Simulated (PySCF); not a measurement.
C2H6S, triplet, at the geometry of the source list (a higher spin typed on purpose: for a closed-shell molecule this is an excited state); PySCF with B3LYP5/6-31G**.

Here is a job for PySCF.
```python
from pyscf import gto, scf, dft

mol = gto.Mole()
mol.atom = '''
    C     1.289200    0.419600    0.226500
    S     0.028800    0.529400   -1.072600
    C    -1.288600   -0.407500   -0.251000
    H     1.536400   -0.623100    0.406000
    H     2.162400    0.951800   -0.134100
    H     0.917200    0.886400    1.134400
    H    -0.946200   -1.419700   -0.053900
    H    -2.133900   -0.426700   -0.929800
    H    -1.565500    0.089800    0.674600
'''
mol.basis = '6-31g**'
mol.charge = 0
mol.spin = 2
mol.verbose = 4
mol.build()

mf = dft.UKS(mol)
mf.xc = 'b3lyp5'
mf.kernel()
```

It wrote (shortened):

```
PySCF version 2.14.0

[INPUT] verbose = 4
[INPUT] num. atoms = 9
[INPUT] num. electrons = 34
[INPUT] charge = 0
[INPUT] spin (= nelec alpha-beta = 2S) = 2
[INPUT] symmetry False subgroup None
[INPUT] Mole.unit = angstrom
[INPUT] Symbol           X                Y                Z      unit          X                Y                Z       unit  Magmom
[INPUT]  1 C      1.289200000000   0.419600000000   0.226500000000 AA    2.436234919789   0.792929081867   0.428022967214 Bohr   0.0
[INPUT]  2 S      0.028800000000   0.529400000000  -1.072600000000 AA    0.054424112387   1.000421010345  -2.026920241208 Bohr   0.0
[INPUT]  3 C     -1.288600000000  -0.407500000000  -0.251000000000 AA   -2.435101084115  -0.770063395760  -0.474321257266 Bohr   0.0
[INPUT]  4 H      1.536400000000  -0.623100000000   0.406000000000 AA    2.903375217782  -1.177488348216   0.767228806573 Bohr   0.0
[INPUT]  5 H      2.162400000000   0.951800000000  -0.134100000000 AA    4.086343771759   1.798641325361  -0.253412273304 Bohr   0.0
[INPUT]  6 H      0.917200000000   0.886400000000   1.134400000000 AA    1.733256801451   1.675053236814   2.143705315707 Bohr   0.0
[INPUT]  7 H     -0.946200000000  -1.419700000000  -0.053900000000 AA   -1.788058859063  -2.682844179045  -0.101856238114 Bohr   0.0
[INPUT]  8 H     -2.133900000000  -0.426700000000  -0.929800000000 AA   -4.032486577209  -0.806346137352  -1.757067350621 Bohr   0.0
[INPUT]  9 H     -1.565500000000   0.089800000000   0.674600000000 AA   -2.958366248007   0.169697405986   1.274809243632 Bohr   0.0

nuclear repulsion = 110.978209924772
number of shells = 38
number of NR pGTOs = 147
number of NR cGTOs = 76
basis = 6-31g**
ecp = {}

******** <class 'pyscf.dft.uks.UKS'> ********
method = UKS
initial guess = minao
damping factor = 0
level_shift factor = 0
DIIS = <class 'pyscf.scf.diis.CDIIS'>
diis_start_cycle = 1
diis_space = 8
diis_damp = 0
SCF conv_tol = 1e-09
SCF conv_tol_grad = None
SCF max_cycles = 50
direct_scf = True
direct_scf_tol = 1e-13
number electrons alpha = 18  beta = 16
XC library pyscf.dft.libxc version 7.1.2
    S. Lehtola, C. Steigemann, M. J. T. Oliveira, and M. A. L. Marques,  SoftwareX 7, 1–5 (2018)
XC functionals = b3lyp5
    P. A. M. Dirac,  Math. Proc. Cambridge Philos. Soc. 26, 376 (1930)
    F. Bloch,  Z. Phys. 57, 545 (1929)
    A. D. Becke,  Phys. Rev. A 38, 3098 (1988)
    C. Lee, W. Yang, and R. G. Parr,  Phys. Rev. B 37, 785 (1988)
    B. Miehlich, A. Savin, H. Stoll, and H. Preuss,  Chem. Phys. Lett. 157, 200 (1989)
    S. H. Vosko, L. Wilk, and M. Nusair,  Can. J. Phys. 58, 1200 (1980)
radial grids:
    Treutler-Ahlrichs [JCP 102, 346 (1995); DOI:10.1063/1.469408] (M4) radial grids

becke partition: Becke, JCP 88, 2547 (1988); DOI:10.1063/1.454033
pruning grids: <function nwchem_prune>
grids dens level: 3
symmetrized grids: False
atomic radii adjust function: <function treutler_atomic_radii_adjust>
small_rho_cutoff = 0
Set gradient conv threshold to 3.16228e-05
tot grids = 105968
init E= -477.898726179668

cycle= 1 E= -477.661476506436  delta_E= 0.237  |g|= 0.251  |ddm|= 3.34

cycle= 2 E= -477.659262189164  delta_E= 0.00221  |g|= 0.265  |ddm|= 1.07

cycle= 3 E= -477.696630898203  delta_E= -0.0374  |g|= 0.0295  |ddm|= 0.584

cycle= 4 E= -477.697153611678  delta_E= -0.000523  |g|= 0.00669  |ddm|= 0.0919

cycle= 5 E= -477.697188473776  delta_E= -3.49e-05  |g|= 0.00277  |ddm|= 0.0177

cycle= 6 E= -477.697193397633  delta_E= -4.92e-06  |g|= 0.000519  |ddm|= 0.0104

cycle= 7 E= -477.697193629596  delta_E= -2.32e-07  |g|= 0.00012  |ddm|= 0.00134

cycle= 8 E= -477.697193644543  delta_E= -1.49e-08  |g|= 2.61e-05  |ddm|= 0.000635

cycle= 9 E= -477.697193645616  delta_E= -1.07e-09  |g|= 8.41e-06  |ddm|= 0.000113

cycle= 10 E= -477.69719364568  delta_E= -6.43e-11  |g|= 5.76e-06  |ddm|= 3.74e-05

Extra cycle  E= -477.697193645659  delta_E= 2.15e-11  |g|= 8.97e-06  |ddm|= 4.17e-05
converged SCF energy = -477.697193645659  <S^2> = 2.0032074  2S+1 = 3.0021375
```
